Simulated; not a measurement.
# AlNH (doublet): HSE06, B2PLYP over a scan of the distance N2–H3, 6-31G, part 2 of 2

Gaussian basis; 6-31G, all electrons in the functionals, frozen cores in the correlation of double hybrids and RPA. The steps go on from the part before.

## Step 13: B2PLYP, 0.828 Å

File in.yaml:

```yaml
crystal:
  periodic: [false, false, false]
  atoms:
    - {symbol: Al, position_ang: [0.000000, 0.035852, 0.633310]}
    - {symbol: N, position_ang: [0.000000, -0.103485, -1.098520]}
    - {symbol: H, position_ang: [0.000000, 0.478347, -1.687634]}
basis:
  gaussian: {orbitals: 6-31G}
magnetization: {spin_polarized: true, initial_magnetization: 1}
hamiltonian: {xc: {name: B2PLYP}}
correlation: {electrons: outside_noble_gas}
```

Run with:

```console
> dft run in.yaml --threads 1 --pin off --events-out ev --progress --plain --max-ram 2393MiB
```

The program printed, cut to the lines that bear on the results:

```text
Functional definition: B2PLYP
  name "B2PLYP"
  cite "Grimme, J. Chem. Phys. 124, 034108 (2006) doi:10.1063/1.2148954"
  cite "Becke, Phys. Rev. A 38, 3098 (1988) doi:10.1103/PhysRevA.38.3098"
  cite "Lee, Yang & Parr, Phys. Rev. B 37, 785 (1988) doi:10.1103/PhysRevB.37.785"
[...]
302 factors; integrals over basis functions are off by at most 2.7e-4 eV
[...]
mean field -8092.12344346 eV, -297.3800515089 hartree, gradient 2.1e-6 eV, S^2 0.824422; 4 other end points of the search recorded, 0 dependent functions left out
6 core orbitals not correlated: weight in the atoms' cores, before any rotation towards them, 1.000 or more for the frozen orbitals, at most 0.000 for the correlated occupied ones
reference -8092.12355365 eV, -297.3800555583 hartree; 5, 4 occupied and 13, 14 virtual orbitals, 302 factors
second order -4.10401926 eV of doubles, -0.00000000 eV of singles
Total energy: -8093.23163885 eV, -297.4207769383 hartree
```

It took 1.5 s on 1 thread of Arm Neoverse V1, shared host.

From the report: ⟨S²⟩ of the determinant 0.824 (pure doublet: 0.75).

## Step 14: B2PLYP, 0.936 Å

File in.yaml:

```yaml
crystal:
  periodic: [false, false, false]
  atoms:
    - {symbol: Al, position_ang: [0.000000, 0.034030, 0.635154]}
    - {symbol: N, position_ang: [0.000000, -0.105307, -1.096676]}
    - {symbol: H, position_ang: [0.000000, 0.552417, -1.762631]}
basis:
  gaussian: {orbitals: 6-31G}
magnetization: {spin_polarized: true, initial_magnetization: 1}
hamiltonian: {xc: {name: B2PLYP}}
correlation: {electrons: outside_noble_gas}
```

The command is unchanged.

The program printed, cut to the lines that bear on the results:

```text
Functional definition: B2PLYP
  name "B2PLYP"
  cite "Grimme, J. Chem. Phys. 124, 034108 (2006) doi:10.1063/1.2148954"
  cite "Becke, Phys. Rev. A 38, 3098 (1988) doi:10.1103/PhysRevA.38.3098"
  cite "Lee, Yang & Parr, Phys. Rev. B 37, 785 (1988) doi:10.1103/PhysRevB.37.785"
[...]
302 factors; integrals over basis functions are off by at most 2.9e-4 eV
[...]
mean field -8093.18799598 eV, -297.4191730926 hartree, gradient 4.9e-6 eV, S^2 0.822304; 2 other end points of the search recorded, 0 dependent functions left out
6 core orbitals not correlated: weight in the atoms' cores, before any rotation towards them, 1.000 or more for the frozen orbitals, at most 0.000 for the correlated occupied ones
reference -8093.18810625 eV, -297.4191771447 hartree; 5, 4 occupied and 13, 14 virtual orbitals, 302 factors
second order -4.25355238 eV of doubles, -0.00000000 eV of singles
Total energy: -8094.33656539 eV, -297.4613822398 hartree
```

Wall time 1.3 s (1 thread of Arm Neoverse V1, shared host).

From the report: ⟨S²⟩ of the determinant 0.822 (pure doublet: 0.75).

## Step 15: B2PLYP, 1.016 Å

File in.yaml:

```yaml
crystal:
  periodic: [false, false, false]
  atoms:
    - {symbol: Al, position_ang: [0.000000, 0.032676, 0.636525]}
    - {symbol: N, position_ang: [0.000000, -0.106661, -1.095305]}
    - {symbol: H, position_ang: [0.000000, 0.607486, -1.818390]}
basis:
  gaussian: {orbitals: 6-31G}
magnetization: {spin_polarized: true, initial_magnetization: 1}
hamiltonian: {xc: {name: B2PLYP}}
correlation: {electrons: outside_noble_gas}
```

The command is unchanged.

The program printed, cut to the lines that bear on the results:

```text
Functional definition: B2PLYP
  name "B2PLYP"
  cite "Grimme, J. Chem. Phys. 124, 034108 (2006) doi:10.1063/1.2148954"
  cite "Becke, Phys. Rev. A 38, 3098 (1988) doi:10.1103/PhysRevA.38.3098"
  cite "Lee, Yang & Parr, Phys. Rev. B 37, 785 (1988) doi:10.1103/PhysRevB.37.785"
[...]
302 factors; integrals over basis functions are off by at most 2.7e-4 eV
[...]
mean field -8093.36196038 eV, -297.4255661661 hartree, gradient 8.2e-6 eV, S^2 0.820619; 3 other end points of the search recorded, 0 dependent functions left out
6 core orbitals not correlated: weight in the atoms' cores, before any rotation towards them, 1.000 or more for the frozen orbitals, at most 0.000 for the correlated occupied ones
reference -8093.36207052 eV, -297.4255702139 hartree; 5, 4 occupied and 13, 14 virtual orbitals, 302 factors
second order -4.36600347 eV of doubles, -0.00000000 eV of singles
Total energy: -8094.54089146 eV, -297.4688910843 hartree
```

Wall time 2 s (1 thread of Arm Neoverse V1, shared host).

From the report: ⟨S²⟩ of the determinant 0.821 (pure doublet: 0.75).

## Step 16: B2PLYP, 1.110 Å

File in.yaml:

```yaml
crystal:
  periodic: [false, false, false]
  atoms:
    - {symbol: Al, position_ang: [0.000000, 0.031096, 0.638125]}
    - {symbol: N, position_ang: [0.000000, -0.108241, -1.093705]}
    - {symbol: H, position_ang: [0.000000, 0.671751, -1.883459]}
basis:
  gaussian: {orbitals: 6-31G}
magnetization: {spin_polarized: true, initial_magnetization: 1}
hamiltonian: {xc: {name: B2PLYP}}
correlation: {electrons: outside_noble_gas}
```

Same command.

The program printed, cut to the lines that bear on the results:

```text
Functional definition: B2PLYP
  name "B2PLYP"
  cite "Grimme, J. Chem. Phys. 124, 034108 (2006) doi:10.1063/1.2148954"
  cite "Becke, Phys. Rev. A 38, 3098 (1988) doi:10.1103/PhysRevA.38.3098"
  cite "Lee, Yang & Parr, Phys. Rev. B 37, 785 (1988) doi:10.1103/PhysRevB.37.785"
[...]
302 factors; integrals over basis functions are off by at most 2.4e-4 eV
[...]
mean field -8093.20078094 eV, -297.4196429310 hartree, gradient 9.7e-7 eV, S^2 0.818615; 5 other end points of the search recorded, 0 dependent functions left out
6 core orbitals not correlated: weight in the atoms' cores, before any rotation towards them, 1.000 or more for the frozen orbitals, at most 0.000 for the correlated occupied ones
reference -8093.20089100 eV, -297.4196469755 hartree; 5, 4 occupied and 13, 14 virtual orbitals, 302 factors
second order -4.49913307 eV of doubles, -0.00000000 eV of singles
Total energy: -8094.41565692 eV, -297.4642888000 hartree
```

Run time: 3 s. Hardware: 1 thread of Arm Neoverse V1, shared host.

From the report: ⟨S²⟩ of the determinant 0.819 (pure doublet: 0.75).

From 1.016 Å: +2.9 kcal/mol.

## Step 17: B2PLYP, 1.243 Å

File in.yaml:

```yaml
crystal:
  periodic: [false, false, false]
  atoms:
    - {symbol: Al, position_ang: [0.000000, 0.028853, 0.640397]}
    - {symbol: N, position_ang: [0.000000, -0.110484, -1.091433]}
    - {symbol: H, position_ang: [0.000000, 0.762967, -1.975816]}
basis:
  gaussian: {orbitals: 6-31G}
magnetization: {spin_polarized: true, initial_magnetization: 1}
hamiltonian: {xc: {name: B2PLYP}}
correlation: {electrons: outside_noble_gas}
```

Same command.

The program printed, cut to the lines that bear on the results:

```text
Functional definition: B2PLYP
  name "B2PLYP"
  cite "Grimme, J. Chem. Phys. 124, 034108 (2006) doi:10.1063/1.2148954"
  cite "Becke, Phys. Rev. A 38, 3098 (1988) doi:10.1103/PhysRevA.38.3098"
  cite "Lee, Yang & Parr, Phys. Rev. B 37, 785 (1988) doi:10.1103/PhysRevB.37.785"
[...]
302 factors; integrals over basis functions are off by at most 2.2e-4 eV
[...]
mean field -8092.63256672 eV, -297.3987614435 hartree, gradient 2.0e-6 eV, S^2 0.816016; 4 other end points of the search recorded, 0 dependent functions left out
6 core orbitals not correlated: weight in the atoms' cores, before any rotation towards them, 1.000 or more for the frozen orbitals, at most 0.000 for the correlated occupied ones
reference -8092.63267756 eV, -297.3987655170 hartree; 5, 4 occupied and 13, 14 virtual orbitals, 302 factors
second order -4.69333496 eV of doubles, -0.00000000 eV of singles
Total energy: -8093.89987800 eV, -297.4453342741 hartree
```

Run time: 2.7 s. Hardware: 1 thread of Arm Neoverse V1, shared host.

From the report: ⟨S²⟩ of the determinant 0.816 (pure doublet: 0.75).

From 1.016 Å: +14.8 kcal/mol.

## Step 18: B2PLYP, 1.371 Å

File in.yaml:

```yaml
crystal:
  periodic: [false, false, false]
  atoms:
    - {symbol: Al, position_ang: [0.000000, 0.026694, 0.642582]}
    - {symbol: N, position_ang: [0.000000, -0.112643, -1.089248]}
    - {symbol: H, position_ang: [0.000000, 0.850753, -2.064701]}
basis:
  gaussian: {orbitals: 6-31G}
magnetization: {spin_polarized: true, initial_magnetization: 1}
hamiltonian: {xc: {name: B2PLYP}}
correlation: {electrons: outside_noble_gas}
```

Same command.

The program printed, cut to the lines that bear on the results:

```text
Functional definition: B2PLYP
  name "B2PLYP"
  cite "Grimme, J. Chem. Phys. 124, 034108 (2006) doi:10.1063/1.2148954"
  cite "Becke, Phys. Rev. A 38, 3098 (1988) doi:10.1103/PhysRevA.38.3098"
  cite "Lee, Yang & Parr, Phys. Rev. B 37, 785 (1988) doi:10.1103/PhysRevB.37.785"
[...]
302 factors; integrals over basis functions are off by at most 2.1e-4 eV
[...]
mean field -8091.94011924 eV, -297.3733144680 hartree, gradient 9.2e-6 eV, S^2 0.815228; 5 other end points of the search recorded, 0 dependent functions left out
6 core orbitals not correlated: weight in the atoms' cores, before any rotation towards them, 1.000 or more for the frozen orbitals, at most 0.000 for the correlated occupied ones
reference -8091.94023208 eV, -297.3733186150 hartree; 5, 4 occupied and 13, 14 virtual orbitals, 302 factors
second order -4.88497957 eV of doubles, -0.00000000 eV of singles
Total energy: -8093.25917657 eV, -297.4217889308 hartree
```

Wall time 2.9 s (1 thread of Arm Neoverse V1, shared host).

From the report: ⟨S²⟩ of the determinant 0.815 (pure doublet: 0.75).

From 1.016 Å: +29.6 kcal/mol.

## Step 19: B2PLYP, 1.635 Å

File in.yaml:

```yaml
crystal:
  periodic: [false, false, false]
  atoms:
    - {symbol: Al, position_ang: [0.000000, 0.022242, 0.647090]}
    - {symbol: N, position_ang: [0.000000, -0.117095, -1.084740]}
    - {symbol: H, position_ang: [0.000000, 1.031812, -2.248026]}
basis:
  gaussian: {orbitals: 6-31G}
magnetization: {spin_polarized: true, initial_magnetization: 1}
hamiltonian: {xc: {name: B2PLYP}}
correlation: {electrons: outside_noble_gas}
```

Launched as before.

The program printed, cut to the lines that bear on the results:

```text
Functional definition: B2PLYP
  name "B2PLYP"
  cite "Grimme, J. Chem. Phys. 124, 034108 (2006) doi:10.1063/1.2148954"
  cite "Becke, Phys. Rev. A 38, 3098 (1988) doi:10.1103/PhysRevA.38.3098"
  cite "Lee, Yang & Parr, Phys. Rev. B 37, 785 (1988) doi:10.1103/PhysRevB.37.785"
[...]
302 factors; integrals over basis functions are off by at most 2.0e-4 eV
[...]
mean field -8090.55036205 eV, -297.3222418334 hartree, gradient 9.2e-6 eV, S^2 0.938243; 7 other end points of the search recorded, 0 dependent functions left out
6 core orbitals not correlated: weight in the atoms' cores, before any rotation towards them, 1.000 or more for the frozen orbitals, at most 0.000 for the correlated occupied ones
reference -8090.55048156 eV, -297.3222462252 hartree; 5, 4 occupied and 13, 14 virtual orbitals, 302 factors
second order -4.94004584 eV of doubles, -0.00000000 eV of singles
Total energy: -8091.88429394 eV, -297.3712629260 hartree
```

Run time: 4.2 s. Hardware: 1 thread of Arm Neoverse V1, shared host.

From the report: ⟨S²⟩ of the determinant 0.938 (pure doublet: 0.75).

From 1.016 Å: +61.3 kcal/mol.

## Step 20: B2PLYP, 1.866 Å

File in.yaml:

```yaml
crystal:
  periodic: [false, false, false]
  atoms:
    - {symbol: Al, position_ang: [0.000000, 0.018346, 0.651035]}
    - {symbol: N, position_ang: [0.000000, -0.120991, -1.080795]}
    - {symbol: H, position_ang: [0.000000, 1.190239, -2.408436]}
basis:
  gaussian: {orbitals: 6-31G}
magnetization: {spin_polarized: true, initial_magnetization: 1}
hamiltonian: {xc: {name: B2PLYP}}
correlation: {electrons: outside_noble_gas}
```

Launched as before.

The program printed, cut to the lines that bear on the results:

```text
Functional definition: B2PLYP
  name "B2PLYP"
  cite "Grimme, J. Chem. Phys. 124, 034108 (2006) doi:10.1063/1.2148954"
  cite "Becke, Phys. Rev. A 38, 3098 (1988) doi:10.1103/PhysRevA.38.3098"
  cite "Lee, Yang & Parr, Phys. Rev. B 37, 785 (1988) doi:10.1103/PhysRevB.37.785"
[...]
302 factors; integrals over basis functions are off by at most 2.0e-4 eV
[...]
mean field -8089.79276011 eV, -297.2944004754 hartree, gradient 5.6e-6 eV, S^2 1.306145; 7 other end points of the search recorded, 0 dependent functions left out
6 core orbitals not correlated: weight in the atoms' cores, before any rotation towards them, 1.000 or more for the frozen orbitals, at most 0.000 for the correlated occupied ones
reference -8089.79288394 eV, -297.2944050263 hartree; 5, 4 occupied and 13, 14 virtual orbitals, 302 factors
second order -4.29665526 eV of doubles, -0.00000000 eV of singles
Total energy: -8090.95298086 eV, -297.3370378018 hartree
```

Run time: 4.2 s. Hardware: 1 thread of Arm Neoverse V1, shared host.

From the report: ⟨S²⟩ of the determinant 1.306 (pure doublet: 0.75). The determinant is far from a pure spin state, so its energy mixes those of several spin states (harmless only where they are near-degenerate, as at dissociation).

From 1.016 Å: +82.7 kcal/mol.

## Step 21: B2PLYP, 2.195 Å

File in.yaml:

```yaml
crystal:
  periodic: [false, false, false]
  atoms:
    - {symbol: Al, position_ang: [0.000000, 0.012797, 0.656653]}
    - {symbol: N, position_ang: [0.000000, -0.126540, -1.075177]}
    - {symbol: H, position_ang: [0.000000, 1.415877, -2.636898]}
basis:
  gaussian: {orbitals: 6-31G}
magnetization: {spin_polarized: true, initial_magnetization: 1}
hamiltonian: {xc: {name: B2PLYP}}
correlation: {electrons: outside_noble_gas}
```

The command is unchanged.

The program printed, cut to the lines that bear on the results:

```text
Functional definition: B2PLYP
  name "B2PLYP"
  cite "Grimme, J. Chem. Phys. 124, 034108 (2006) doi:10.1063/1.2148954"
  cite "Becke, Phys. Rev. A 38, 3098 (1988) doi:10.1103/PhysRevA.38.3098"
  cite "Lee, Yang & Parr, Phys. Rev. B 37, 785 (1988) doi:10.1103/PhysRevB.37.785"
[...]
303 factors; integrals over basis functions are off by at most 1.8e-4 eV
[...]
mean field -8089.33115642 eV, -297.2774368528 hartree, gradient 1.2e-8 eV, S^2 1.612609; 11 other end points of the search recorded, 0 dependent functions left out
6 core orbitals not correlated: weight in the atoms' cores, before any rotation towards them, 1.000 or more for the frozen orbitals, at most 0.000 for the correlated occupied ones
reference -8089.33128329 eV, -297.2774415153 hartree; 5, 4 occupied and 13, 14 virtual orbitals, 303 factors
second order -3.81119507 eV of doubles, -0.00000000 eV of singles
Total energy: -8090.36030596 eV, -297.3152574008 hartree
```

Run time: 8 s. Hardware: 1 thread of Arm Neoverse V1, shared host.

From the report: ⟨S²⟩ of the determinant 1.613 (pure doublet: 0.75). The determinant is far from a pure spin state, so its energy mixes those of several spin states (harmless only where they are near-degenerate, as at dissociation).

From 1.016 Å: +96.4 kcal/mol.

## Step 22: B2PLYP, 2.755 Å

File in.yaml:

```yaml
crystal:
  periodic: [false, false, false]
  atoms:
    - {symbol: Al, position_ang: [0.000000, 0.003353, 0.666216]}
    - {symbol: N, position_ang: [0.000000, -0.135984, -1.065614]}
    - {symbol: H, position_ang: [0.000000, 1.799942, -3.025770]}
basis:
  gaussian: {orbitals: 6-31G}
magnetization: {spin_polarized: true, initial_magnetization: 1}
hamiltonian: {xc: {name: B2PLYP}}
correlation: {electrons: outside_noble_gas}
```

The command is unchanged.

The program printed, cut to the lines that bear on the results:

```text
Functional definition: B2PLYP
  name "B2PLYP"
  cite "Grimme, J. Chem. Phys. 124, 034108 (2006) doi:10.1063/1.2148954"
  cite "Becke, Phys. Rev. A 38, 3098 (1988) doi:10.1103/PhysRevA.38.3098"
  cite "Lee, Yang & Parr, Phys. Rev. B 37, 785 (1988) doi:10.1103/PhysRevB.37.785"
[...]
304 factors; integrals over basis functions are off by at most 2.1e-4 eV
[...]
mean field -8089.11417005 eV, -297.2694627509 hartree, gradient 2.9e-6 eV, S^2 1.765978; 11 other end points of the search recorded, 0 dependent functions left out
6 core orbitals not correlated: weight in the atoms' cores, before any rotation towards them, 1.000 or more for the frozen orbitals, at most 0.000 for the correlated occupied ones
reference -8089.11430354 eV, -297.2694676567 hartree; 5, 4 occupied and 13, 14 virtual orbitals, 304 factors
second order -3.61225197 eV of doubles, -0.00000000 eV of singles
Total energy: -8090.08961158 eV, -297.3053095657 hartree
```

Run time: 12 s. Hardware: 1 thread of Arm Neoverse V1, shared host.

From the report: ⟨S²⟩ of the determinant 1.766 (pure doublet: 0.75). The determinant is far from a pure spin state, so its energy mixes those of several spin states (harmless only where they are near-degenerate, as at dissociation).

From 1.016 Å: +102.6 kcal/mol.

## Step 23: B2PLYP, 3.394 Å

File in.yaml:

```yaml
crystal:
  periodic: [false, false, false]
  atoms:
    - {symbol: Al, position_ang: [0.000000, -0.007424, 0.677128]}
    - {symbol: N, position_ang: [0.000000, -0.146761, -1.054702]}
    - {symbol: H, position_ang: [0.000000, 2.238188, -3.469501]}
basis:
  gaussian: {orbitals: 6-31G}
magnetization: {spin_polarized: true, initial_magnetization: 1}
hamiltonian: {xc: {name: B2PLYP}}
correlation: {electrons: outside_noble_gas}
```

Launched as before.

The program printed, cut to the lines that bear on the results:

```text
Functional definition: B2PLYP
  name "B2PLYP"
  cite "Grimme, J. Chem. Phys. 124, 034108 (2006) doi:10.1063/1.2148954"
  cite "Becke, Phys. Rev. A 38, 3098 (1988) doi:10.1103/PhysRevA.38.3098"
  cite "Lee, Yang & Parr, Phys. Rev. B 37, 785 (1988) doi:10.1103/PhysRevB.37.785"
[...]
304 factors; integrals over basis functions are off by at most 1.6e-4 eV
[...]
mean field -8089.06508498 eV, -297.2676589076 hartree, gradient 1.1e-6 eV, S^2 1.795917; 11 other end points of the search recorded, 0 dependent functions left out
6 core orbitals not correlated: weight in the atoms' cores, before any rotation towards them, 1.000 or more for the frozen orbitals, at most 0.000 for the correlated occupied ones
reference -8089.06522746 eV, -297.2676641438 hartree; 5, 4 occupied and 13, 14 virtual orbitals, 304 factors
second order -3.58137046 eV of doubles, -0.00000000 eV of singles
Total energy: -8090.03219748 eV, -297.3031996367 hartree
```

It took 14 s on 1 thread of Arm Neoverse V1, shared host.

From the report: ⟨S²⟩ of the determinant 1.796 (pure doublet: 0.75). The determinant is far from a pure spin state, so its energy mixes those of several spin states (harmless only where they are near-degenerate, as at dissociation).

From 1.016 Å: +104.0 kcal/mol.

## Step 24: Against the wave-function levels

The yardstick is full CI for this spin, exact in this basis with these frozen cores. It comes from earlier runs at the same points. Energies in kcal/mol, counted from 1.016 Å; blanks weren't run or aren't comparable.

| level | 0.828 Å | 0.936 Å | 1.016 Å | 1.110 Å | 1.243 Å | 1.371 Å | 1.635 Å | 1.866 Å | 2.195 Å | 2.755 Å | 3.394 Å |
| --- | --- | --- | --- | --- | --- | --- | --- | --- | --- | --- | --- |
| FCI | 31.3 | 5.1 | 0.0 | 2.5 | 13.6 | 27.4 | 54.6 | 72.4 | 87.3 | 95.4 | 96.8 |
| HSE06 | 30.0 | 4.6 | 0.0 | 3.1 | 15.3 | 30.6 | 62.3 | 83.8 | 98.3 | 105.1 | 106.5 |
| B2PLYP | 30.2 | 4.7 | 0.0 | 2.9 | 14.8 | 29.6 | 61.3 | 82.7 | 96.4 | 102.6 | 104.0 |

Largest miss and mean time a point (FCI took 7.5 min a point; shared hosts):

| level | largest miss (kcal/mol) | where | time a point |
| --- | --- | --- | --- |
| HSE06 | +11.4 | 1.866 Å | 2.5 s |
| B2PLYP | +10.3 | 1.866 Å | 5 s |

## Step 25: Results

The summary covers parts 1 to 2.

| quantity | value |
| --- | --- |
| span of the FCI curve | 96.8 kcal/mol |
| largest miss, HSE06 | +11.4 kcal/mol (1.866 Å) |
| largest miss, B2PLYP | +10.3 kcal/mol (1.866 Å) |

In words: Of the functionals, B2PLYP keep the smallest largest miss at the points compared (at most 10.3 kcal/mol) and HSE06 strays most (11.4 kcal/mol, at 1.866 Å). HSE06, B2PLYP clearly break the spin symmetry at some points (⟨S²⟩ up to 1.05 above the pure value), so energy there is bought with a mixed spin. Functionals and the yardstick converge differently with the basis, so part of each miss in 6-31G is the basis.
